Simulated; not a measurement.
**Data sheet: NiSb (DFT)**

NiSb:
```xyz
4
Lattice="3.9742 0.0000 0.0000 -1.9871 3.4417 0.0000 0.0000 0.0000 5.1593" Properties=species:S:1:pos:R:3 pbc="T T T"
Ni     0.0000     0.0000     0.0000
Ni     0.0000     0.0000     2.5796
Sb     0.0000     2.2945     1.2898
Sb     1.9871     1.1472     3.8695
```

Space group P6_3/mmc (No. 194), NiAs type; conventional cell a = 3.9742 Å, b = 3.9742 Å, c = 5.1593 Å, α = 90.00°, β = 90.00°, γ = 120.00°.

Method: DFT-PBE with PAW potentials. The cell and atoms are relaxed at this level. Other levels are named where they apply.

**Cell and energy**

| Item | Result |
|---|---|
| Volume per atom | 17.64 Å³ |
| Density | 8.49 g/cm³ |
| Formation energy from the elements (no fitted shifts) | -0.26 eV/atom |

**Electronic structure**

| Quantity | Result |
|---|---|
| Electronic character | metallic (no gap) |
| Density of states at the Fermi level | 0.54 states/eV per atom (mean over ±0.08 eV) |
| Gap with spin–orbit coupling | none (metallic) |

**Magnetism**

| Item | Result |
|---|---|
| Magnetic order | non-magnetic (starting moments vanished) |

**Mechanics**

| Property | Value |
|---|---|
| Bulk modulus (Birch–Murnaghan fit) | 113 GPa |
| Pressure derivative B′ | 5.1 |
| Elastic constants (relaxed ions, GPa) | C11 = 172, C12 = 89.2, C13 = 77.5, C33 = 176, C44 = 59.2 |
| Mechanical stability | stable (all eigenvalues of C positive) |
| Hill bulk and shear moduli | 112 and 49.6 GPa |
| Young's modulus | 130 GPa |
| Poisson's ratio | 0.31 |
| Debye temperature from the elastic constants | 309 K |

**Phonons**

| Quantity | Result |
|---|---|
| Highest zone-centre frequency | 246 cm⁻¹ |
| Zone-centre stability | no imaginary mode at Γ |

**Charges**

| Item | Value |
|---|---|
| Bader charges | Ni -0.22, Sb +0.22 e |

Measured values beside these (the calculation is for a static lattice, so differences also hold thermal and zero-point effects unless the basis says static lattice):

| quantity | measured | PBE | basis and source |
|---|---|---|---|
| ΔH_f (eV/atom) | -0.34 | -0.26 | room temperature; 298 K; sources disagree; as given in Yubo Zhang, Daniil A. Kitchaev, Julia Yang et al., npj Computational Materials (2018), doi:10.1038/s41524-018-0065-z |

The cell was relaxed with PBE under the symmetry of its start. The workflow began spin-polarised and lost its moments. As this level gives no gap, shear constants depend on the k-mesh and smearing (Fermi–Dirac, 0.1 eV here). As this level gives no gap, phonon frequencies hold no LO–TO term and depend on the k-mesh and smearing (Fermi–Dirac, 0.1 eV here). On the denser mesh and wider smearing of the elastic run this cell carries a stress of 0.3 GPa. The references are the lowest solids computed at this level, not always the standard phases. Spin–orbit coupling is left out wherever it is not named.

Potentials: the later of the program's two PAW sets.
